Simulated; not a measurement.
# AlH4 (doublet): correlated methods under varied settings at scale of all distances = 0.872

Aim: run AlH4 (doublet) at one geometry under a spread of methods and options, and see what each costs and gives.

The runs use an electronic-structure code, Gaussian basis; the settings change from run to run.

20 further runs of the same task are left out: 5 for a known fault of the program, 10 that didn't finish, 5 set aside as unsound or not needed.

### Step 1. The geometry

The geometry derives from a PBE0/def2-TZVP stationary point (not a proven minimum). All distances are scaled together.

5 atoms, charge 0, spin multiplicity 2.

Atoms are counted from 1 here; the program's logs count them from 0.

Bond lengths: Al1–H4 1.391 Å, Al1–H5 1.391 Å, H2–H3 0.668 Å. Angles: H4–Al1–H5 120.0°.

### Step 2. CISD/6-31G

Contents of in.yaml:

```yaml
crystal:
  periodic: [false, false, false]
  atoms:
    - {symbol: Al, position_ang: [-0.052204, 0.000128, -0.115774]}
    - {symbol: H, position_ang: [0.391286, 0.001571, 1.731593]}
    - {symbol: H, position_ang: [-0.276481, -0.007766, 1.705971]}
    - {symbol: H, position_ang: [0.639439, 1.206246, -0.164631]}
    - {symbol: H, position_ang: [0.643198, -1.203473, -0.173781]}
basis:
  gaussian: {orbitals: 6-31G}
magnetization: {spin_polarized: false, initial_magnetization: 1}
correlation: {active_space: {ras: {orbitals: [3, 1, 12], electrons: 7, max_holes: 2, max_particles: 2}, fixed_orbitals: true}}
scf: {lower_state_search: off}
```

The run is started by

```
$ dft run in.yaml --threads 1 --pin off --events-out ev --progress --plain --max-ram 2393MiB
```

What it wrote:

```text
Functional definition: HF
  name "HF"
  cite "Fock, Z. Phys. 61, 126 (1930) doi:10.1007/BF01340294"
  parent pbe
  exchange = exact_x
  correlation = 0
these checks for a lower state are left out or cut short: stability, starts, cluster_reference, orbital_swaps, neighbouring_geometries, increment
266 factors; integrals over basis functions are off by at most 1.2e-3 eV
mean field evaluation 1: about -6640.6327 eV, gradient 9.8e0 eV
mean field evaluation 2: about -6640.6362 eV, gradient 9.7e0 eV
mean field evaluation 4: about -6641.2784 eV, gradient 2.5e-1 eV
mean field evaluation 8: about -6641.2790 eV, gradient 8.4e-4 eV
mean field -6641.27903707 eV, -244.0625029918 hartree, gradient 2.9e-6 eV, S^2 0.750000; 0 other end points of the search recorded, 0 dependent functions left out
reference -6641.27903707 eV, -244.0625029918 hartree; 9, 8 occupied and 12, 13 virtual orbitals, 266 factors
state -6643.03114626 eV, -244.1268918166 hartree
Total energy: -6643.03114626 eV, -244.1268918166 hartree
Checks for a lower state left out: stability, starts, cluster_reference, orbital_swaps, neighbouring_geometries, increment
```

It took 0.21 s on 1 thread of Arm Neoverse V2, shared host.

From the report: 3,616 determinants.

### Step 3. BCCD on UHF/6-31++G**

Contents of in.yaml:

```yaml
crystal:
  periodic: [false, false, false]
  atoms:
    - {symbol: Al, position_ang: [-0.052204, 0.000128, -0.115774]}
    - {symbol: H, position_ang: [0.391286, 0.001571, 1.731593]}
    - {symbol: H, position_ang: [-0.276481, -0.007766, 1.705971]}
    - {symbol: H, position_ang: [0.639439, 1.206246, -0.164631]}
    - {symbol: H, position_ang: [0.643198, -1.203473, -0.173781]}
basis:
  gaussian: {orbitals: "6-31++G**"}
magnetization: {spin_polarized: true, initial_magnetization: 1}
correlation: {method: bccd, electrons: outside_noble_gas, diis_vectors: 1}
scf: {lower_state_search: full}
```

Same command.

What it wrote:

```text
Functional definition: HF
  name "HF"
  cite "Fock, Z. Phys. 61, 126 (1930) doi:10.1007/BF01340294"
  parent pbe
  exchange = exact_x
  correlation = 0
405 factors; integrals over basis functions are off by at most 1.4e-3 eV
mean field evaluation 1: about -6641.4442 eV, gradient 8.2e0 eV
mean field evaluation 2: about -6641.4610 eV, gradient 8.2e0 eV
mean field evaluation 4: about -6642.3448 eV, gradient 6.5e-1 eV
mean field evaluation 8: about -6642.3580 eV, gradient 1.6e-3 eV
mean field evaluation 16: about -6617.4619 eV, gradient 2.8e1 eV
mean field evaluation 32: about -6612.4771 eV, gradient 2.9e1 eV
mean field -6642.35801653 eV, -244.1021547557 hartree, gradient 3.6e-6 eV, S^2 0.752016; 3 other end points of the search recorded, 0 dependent functions left out
determinant -6642.35801653 eV, -244.1021547557 hartree, with singles and doubles -6645.34064398 eV, -244.2117642925 hartree
determinant -6638.90624089 eV, -243.9753043403 hartree, with singles and doubles -6642.01580393 eV, -244.0895786744 hartree
5 core orbitals not correlated: weight in the atoms' cores, before any rotation towards them, 1.000 or more for the frozen orbitals, at most 0.000 for the correlated occupied ones
reference -6642.35801653 eV, -244.1021547557 hartree; 4, 3 occupied and 38, 39 virtual orbitals, 405 factors
second order -2.32818734 eV of doubles, -0.00000000 eV of singles
cycle   1  -2.94765108 eV  change   -2.1e-1 eV  update   1.7e-2
cycle   2  -2.95129824 eV  change   -3.6e-3 eV  update   5.6e-3
cycle   3  -2.95389471 eV  change   -2.6e-3 eV  update   2.1e-3
cycle   4  -2.95426507 eV  change   -3.7e-4 eV  update   6.8e-4
cycle   5  -2.95427360 eV  change   -8.5e-6 eV  update   2.8e-4
cycle   6  -2.95424760 eV  change    2.6e-5 eV  update   1.1e-4
cycle   7  -2.95423254 eV  change    1.5e-5 eV  update   4.6e-5
cycle   8  -2.95422739 eV  change    5.2e-6 eV  update   2.1e-5
cycle   9  -2.95422539 eV  change    2.0e-6 eV  update   1.0e-5
cycle  10  -2.95422474 eV  change    6.5e-7 eV  update   5.8e-6
Total energy: -6645.31224127 eV, -244.2107205124 hartree
```

Wall time 0.99 s (1 thread of Arm Neoverse V2, shared host).

From the report: ⟨S²⟩ of the determinant 0.752 (pure doublet: 0.75); correlation -2.9542 eV; largest double amplitude 0.03.

### Step 4. CCSD on UHF/def2-mTZVP

in.yaml: that of step 3 with these lines changed.

```diff
@@ -9,5 +9,5 @@
 basis:
-  gaussian: {orbitals: "6-31++G**"}
+  gaussian: {orbitals: def2-mTZVP}
 magnetization: {spin_polarized: true, initial_magnetization: 1}
-correlation: {method: bccd, electrons: outside_noble_gas, diis_vectors: 1}
-scf: {lower_state_search: full}
+correlation: {method: ccsd, electrons: outside_noble_gas}
+output: {forces: true}
```

Same command.

What it wrote:

```text
Functional definition: HF
  name "HF"
  cite "Fock, Z. Phys. 61, 126 (1930) doi:10.1007/BF01340294"
  parent pbe
  exchange = exact_x
  correlation = 0
340 factors; integrals over basis functions are off by at most 2.5e-3 eV
mean field evaluation 1: about -6641.3574 eV, gradient 8.3e0 eV
mean field evaluation 2: about -6641.6420 eV, gradient 8.6e0 eV
mean field evaluation 4: about -6642.5416 eV, gradient 6.1e-1 eV
mean field evaluation 8: about -6642.5544 eV, gradient 2.5e-1 eV
mean field evaluation 16: about -6642.0933 eV, gradient 2.4e0 eV
mean field evaluation 32: about -6639.0694 eV, gradient 1.1e-2 eV
mean field -6642.55621542 eV, -244.1094384304 hartree, gradient 4.6e-6 eV, S^2 0.751741; 1 other end points of the search recorded, 0 dependent functions left out
determinant -6642.55621542 eV, -244.1094384304 hartree, with singles and doubles -6644.68250405 eV, -244.1875780961 hartree
determinant -6639.06937486 eV, -243.9812994034 hartree, with singles and doubles -6641.35370955 eV, -244.0652471547 hartree
5 core orbitals not correlated: weight in the atoms' cores, before any rotation towards them, 1.000 or more for the frozen orbitals, at most 0.000 for the correlated occupied ones
reference -6642.55621542 eV, -244.1094384304 hartree; 4, 3 occupied and 25, 26 virtual orbitals, 340 factors
second order -1.59438359 eV of doubles, -0.00000000 eV of singles
cycle   1  -2.11714487 eV  change   -9.0e-2 eV  update   1.6e-2
cycle   2  -2.12719053 eV  change   -1.0e-2 eV  update   5.7e-3
cycle   3  -2.13074088 eV  change   -3.6e-3 eV  update   1.8e-3
cycle   4  -2.13121629 eV  change   -4.8e-4 eV  update   5.6e-4
cycle   5  -2.13122412 eV  change   -7.8e-6 eV  update   1.8e-4
cycle   6  -2.13125599 eV  change   -3.2e-5 eV  update   5.9e-5
cycle   7  -2.13126924 eV  change   -1.3e-5 eV  update   1.7e-5
cycle   8  -2.13126805 eV  change    1.2e-6 eV  update   6.7e-6
cycle   9  -2.13126672 eV  change    1.3e-6 eV  update   2.7e-6
cycle  10  -2.13126689 eV  change   -1.7e-7 eV  update   1.1e-6
the calculation of the forces begins
Total energy: -6644.68748231 eV, -244.1877610439 hartree
Atom 0 at    -0.052204     0.000128    -0.115774 Å, force    -3.841935    -0.004701    -0.660889 eV/Å
Atom 1 at     0.391286     0.001571     1.731593 Å, force     3.949527     0.052414     0.626438 eV/Å
Atom 2 at    -0.276481    -0.007766     1.705971 Å, force    -3.999972    -0.057375     0.545215 eV/Å
Atom 3 at     0.639439     1.206246    -0.164631 Å, force     1.940773     3.647727    -0.243280 eV/Å
Atom 4 at     0.643198    -1.203473    -0.173781 Å, force     1.951607    -3.638064    -0.267484 eV/Å
Dipole moment:    -0.052114    -0.000823     0.267668 e Å
```

Run time: 0.87 s. Hardware: 1 thread of Arm Neoverse V2, shared host.

From the report: ⟨S²⟩ of the determinant 0.752 (pure doublet: 0.75); correlation -2.1313 eV; T1 0.013; largest double amplitude 0.03.

### Step 5. CCSD(T) on UHF/6-31G

in.yaml: that of step 4 with these lines changed.

```diff
@@ -9,5 +9,5 @@
 basis:
-  gaussian: {orbitals: def2-mTZVP}
+  gaussian: {orbitals: 6-31G}
 magnetization: {spin_polarized: true, initial_magnetization: 1}
-correlation: {method: ccsd, electrons: outside_noble_gas}
+correlation: {method: ccsd_t, electrons: all}
 output: {forces: true}
```

Same command.

What it wrote:

```text
Functional definition: HF
  name "HF"
  cite "Fock, Z. Phys. 61, 126 (1930) doi:10.1007/BF01340294"
  parent pbe
  exchange = exact_x
  correlation = 0
266 factors; integrals over basis functions are off by at most 1.2e-3 eV
mean field evaluation 1: about -6640.6325 eV, gradient 7.3e0 eV
mean field evaluation 2: about -6640.6362 eV, gradient 7.3e0 eV
mean field evaluation 4: about -6641.2803 eV, gradient 5.8e-1 eV
mean field evaluation 8: about -6641.2905 eV, gradient 2.1e-4 eV
mean field evaluation 16: about -6641.2891 eV, gradient 2.2e-1 eV
mean field -6641.29048204 eV, -244.0629235867 hartree, gradient 1.2e-6 eV, S^2 0.751856; 0 other end points of the search recorded, 0 dependent functions left out
reference -6641.29048204 eV, -244.0629235867 hartree; 9, 8 occupied and 12, 13 virtual orbitals, 266 factors
second order -1.36833046 eV of doubles, -0.00000000 eV of singles
cycle   1  -1.70473679 eV  change   -3.4e-1 eV  update   4.5e-2
cycle   2  -1.86467344 eV  change   -1.6e-1 eV  update   1.9e-2
cycle   3  -1.86669315 eV  change   -2.0e-3 eV  update   4.7e-3
cycle   4  -1.86710056 eV  change   -4.1e-4 eV  update   1.3e-3
cycle   5  -1.86703036 eV  change    7.0e-5 eV  update   5.1e-4
cycle   6  -1.86703407 eV  change   -3.7e-6 eV  update   1.7e-4
cycle   7  -1.86708961 eV  change   -5.6e-5 eV  update   6.1e-5
cycle   8  -1.86708077 eV  change    8.8e-6 eV  update   2.6e-5
cycle   9  -1.86707296 eV  change    7.8e-6 eV  update   8.2e-6
cycle  10  -1.86707475 eV  change   -1.8e-6 eV  update   2.1e-6
cycle  11  -1.86707529 eV  change   -5.5e-7 eV  update   6.9e-7
perturbative correction -0.01769197 eV, -0.0006501681 hartree
the calculation of the forces begins
Total energy: -6643.17524931 eV, -244.1321875063 hartree
Atom 0 at    -0.052204     0.000128    -0.115774 Å, force    -4.221728    -0.004912    -1.083581 eV/Å
Atom 1 at     0.391286     0.001571     1.731593 Å, force     3.918372     0.051422     0.893346 eV/Å
Atom 2 at    -0.276481    -0.007766     1.705971 Å, force    -3.942623    -0.057110     0.761364 eV/Å
Atom 3 at     0.639439     1.206246    -0.164631 Å, force     2.117137     3.981729    -0.272196 eV/Å
Atom 4 at     0.643198    -1.203473    -0.173781 Å, force     2.128842    -3.971128    -0.298933 eV/Å
Dipole moment:    -0.050694    -0.000723     0.255927 e Å
```

Wall time 0.72 s (1 thread of Arm Neoverse V2, shared host).

From the report: ⟨S²⟩ of the determinant 0.752 (pure doublet: 0.75); correlation -1.8848 eV; T1 0.007; largest double amplitude 0.04.

### Step 6. CASCI(1,5)/6-31G

in.yaml: that of step 5 with these lines changed.

```diff
@@ -10,4 +10,3 @@
   gaussian: {orbitals: 6-31G}
-magnetization: {spin_polarized: true, initial_magnetization: 1}
-correlation: {method: ccsd_t, electrons: all}
-output: {forces: true}
+magnetization: {spin_polarized: false, initial_magnetization: 1}
+correlation: {active_space: {window: {electrons: 1, orbitals: 5}, fixed_orbitals: true}}
```

The command is unchanged.

What it wrote:

```text
Functional definition: HF
  name "HF"
  cite "Fock, Z. Phys. 61, 126 (1930) doi:10.1007/BF01340294"
  parent pbe
  exchange = exact_x
  correlation = 0
266 factors; integrals over basis functions are off by at most 1.2e-3 eV
mean field evaluation 1: about -6640.6327 eV, gradient 9.8e0 eV
mean field evaluation 2: about -6640.6362 eV, gradient 9.7e0 eV
mean field evaluation 4: about -6641.2784 eV, gradient 2.5e-1 eV
mean field evaluation 8: about -6641.2790 eV, gradient 8.4e-4 eV
mean field -6641.27903707 eV, -244.0625029918 hartree, gradient 2.9e-6 eV, S^2 0.750000; 0 other end points of the search recorded, 0 dependent functions left out
reference -6641.27903707 eV, -244.0625029918 hartree; 9, 8 occupied and 12, 13 virtual orbitals, 266 factors
state -6641.27903707 eV, -244.0625029918 hartree
Total energy: -6641.27903707 eV, -244.0625029918 hartree
```

Run time: 0.09 s. Hardware: 1 thread of Arm Neoverse V2, shared host.

From the report: 5 determinants; active occupations 1.00, 0.00, 0.00, 0.00, 0.00. With so small a space the active step adds no correlation: the energy is the mean field's.

### Step 7. CCSD/6-31G

in.yaml: that of step 6 with these lines changed.

```diff
@@ -10,3 +10,5 @@
   gaussian: {orbitals: 6-31G}
-magnetization: {spin_polarized: false, initial_magnetization: 1}
-correlation: {active_space: {window: {electrons: 1, orbitals: 5}, fixed_orbitals: true}}
+magnetization: {spin_polarized: true, initial_magnetization: 1}
+hamiltonian: {xc: {name: B3LYP}}
+correlation: {method: ccsd, electrons: outside_noble_gas}
+accuracy: high
```

Same command.

What it wrote:

```text
Functional definition: B3LYP
  name "B3LYP"
  cite "Stephens, Devlin, Chabalowski & Frisch, J. Phys. Chem. 98, 11623 (1994) doi:10.1021/j100096a001"
  cite "Becke, Phys. Rev. A 38, 3098 (1988) doi:10.1103/PhysRevA.38.3098"
  cite "Lee, Yang & Parr, Phys. Rev. B 37, 785 (1988) doi:10.1103/PhysRevB.37.785"
  cite "Vosko, Wilk & Nusair, Can. J. Phys. 58, 1200 (1980) doi:10.1139/p80-159"
  parameter a0 = 0.2
  parameter ax = 0.72
  parameter ac = 0.81
  exchange = (1 - a0 - ax)*slater_x + ax*b88_x + a0*exact_x
  correlation = (1 - ac)*vwn_rpa_c + ac*lyp_c
486 factors; integrals over basis functions are off by at most 4.1e-9 eV
mean field evaluation 1: about -6657.6028 eV, gradient 7.4e0 eV
mean field evaluation 2: about -6657.6970 eV, gradient 7.2e0 eV
mean field evaluation 4: about -6658.1334 eV, gradient 2.8e-1 eV
mean field evaluation 8: about -6658.1353 eV, gradient 1.6e-2 eV
mean field evaluation 16: about -6658.1353 eV, gradient 3.6e-6 eV
mean field -6658.13530271 eV, -244.6819593283 hartree, gradient 3.3e-8 eV, S^2 0.750479; 0 other end points of the search recorded, 0 dependent functions left out
5 core orbitals not correlated: weight in the atoms' cores, before any rotation towards them, 1.000 or more for the frozen orbitals, at most 0.000 for the correlated occupied ones
reference -6641.12647753 eV, -244.0568965319 hartree; 4, 3 occupied and 12, 13 virtual orbitals, 486 factors
second order -1.34338381 eV of doubles, -0.08567901 eV of singles
cycle   1  -1.76533086 eV  change   -3.4e-1 eV  update   4.3e-2
cycle   2  -1.90385554 eV  change   -1.4e-1 eV  update   1.6e-2
cycle   3  -1.90788130 eV  change   -4.0e-3 eV  update   3.4e-3
cycle   4  -1.90804011 eV  change   -1.6e-4 eV  update   8.8e-4
cycle   5  -1.90794008 eV  change    1.0e-4 eV  update   3.5e-4
cycle   6  -1.90796155 eV  change   -2.1e-5 eV  update   1.4e-4
cycle   7  -1.90800064 eV  change   -3.9e-5 eV  update   4.0e-5
cycle   8  -1.90799460 eV  change    6.0e-6 eV  update   1.6e-5
cycle   9  -1.90799156 eV  change    3.0e-6 eV  update   6.7e-6
cycle  10  -1.90799246 eV  change   -9.0e-7 eV  update   2.0e-6
cycle  11  -1.90799267 eV  change   -2.1e-7 eV  update   6.1e-7
cycle  12  -1.90799242 eV  change    2.5e-7 eV  update   1.7e-7
cycle  13  -1.90799237 eV  change    5.1e-8 eV  update   5.5e-8
cycle  14  -1.90799240 eV  change   -2.4e-8 eV  update   2.1e-8
cycle  15  -1.90799242 eV  change   -2.1e-8 eV  update   1.3e-8
cycle  16  -1.90799252 eV  change   -1.0e-7 eV  update   3.9e-8
cycle  17  -1.90799256 eV  change   -4.1e-8 eV  update   1.3e-8
cycle  18  -1.90799256 eV  change   -1.9e-9 eV  update   3.0e-9
cycle  19  -1.90799256 eV  change   4.2e-10 eV  update  8.7e-10
Total energy: -6643.03447009 eV, -244.1270139653 hartree
```

Wall time 2 s (1 thread of Arm Neoverse V2, shared host).

From the report: ⟨S²⟩ of the determinant 0.750 (pure doublet: 0.75); correlation -1.9080 eV; T1 0.018; largest double amplitude 0.04. The orbitals are Kohn-Sham ones, so correlation energy and T1 don't compare with those on Hartree-Fock orbitals.

### Step 8. BCCD(T) on ROHF/6-31G

in.yaml: that of step 7 with these lines changed.

```diff
@@ -9,6 +9,4 @@
 basis:
-  gaussian: {orbitals: 6-31G}
-magnetization: {spin_polarized: true, initial_magnetization: 1}
-hamiltonian: {xc: {name: B3LYP}}
-correlation: {method: ccsd, electrons: outside_noble_gas}
-accuracy: high
+  gaussian: {orbitals: 6-31G, point_charges: [{charge: 0.50, position_ang: [3.838, 0.469, -0.218]}]}
+magnetization: {spin_polarized: false, initial_magnetization: 1}
+correlation: {method: bccd_t, electrons: outside_noble_gas}
```

Same command.

What it wrote:

```text
Functional definition: HF
  name "HF"
  cite "Fock, Z. Phys. 61, 126 (1930) doi:10.1007/BF01340294"
  parent pbe
  exchange = exact_x
  correlation = 0
266 factors; integrals over basis functions are off by at most 1.2e-3 eV
mean field evaluation 1: about -6640.7179 eV, gradient 9.8e0 eV
mean field evaluation 2: about -6640.7213 eV, gradient 9.8e0 eV
mean field evaluation 4: about -6641.3826 eV, gradient 2.7e-1 eV
mean field evaluation 8: about -6641.3834 eV, gradient 1.0e-3 eV
mean field evaluation 16: about -6638.1155 eV, gradient 3.1e0 eV
mean field -6641.38336778 eV, -244.0663370746 hartree, gradient 4.5e-6 eV, S^2 0.750000; 0 other end points of the search recorded, 0 dependent functions left out
mean field evaluation 32: about -6641.3975 eV, gradient 2.2e-4 eV
5 core orbitals not correlated: weight in the atoms' cores, before any rotation towards them, 1.000 or more for the frozen orbitals, at most 0.000 for the correlated occupied ones
reference -6641.38336778 eV, -244.0663370746 hartree; 4, 3 occupied and 12, 13 virtual orbitals, 266 factors
second order -1.28305983 eV of doubles, -0.00797066 eV of singles
cycle   1  -1.63847917 eV  change   -3.5e-1 eV  update   4.6e-2
cycle   2  -1.79617947 eV  change   -1.6e-1 eV  update   1.9e-2
cycle   3  -1.79553497 eV  change    6.4e-4 eV  update   4.9e-3
cycle   4  -1.79584935 eV  change   -3.1e-4 eV  update   1.5e-3
cycle   5  -1.79558229 eV  change    2.7e-4 eV  update   5.3e-4
cycle   6  -1.79562987 eV  change   -4.8e-5 eV  update   2.0e-4
cycle   7  -1.79572556 eV  change   -9.6e-5 eV  update   7.9e-5
cycle   8  -1.79569013 eV  change    3.5e-5 eV  update   2.8e-5
cycle   9  -1.79568569 eV  change    4.4e-6 eV  update   8.4e-6
perturbative correction -0.01560158 eV, -0.0005733475 hartree
Total energy: -6643.19465506 eV, -244.1329006543 hartree
```

Run time: 0.21 s. Hardware: 1 thread of Arm Neoverse V2, shared host.

From the report: correlation -1.8113 eV; largest double amplitude 0.04.

[end of part 1 of 2]
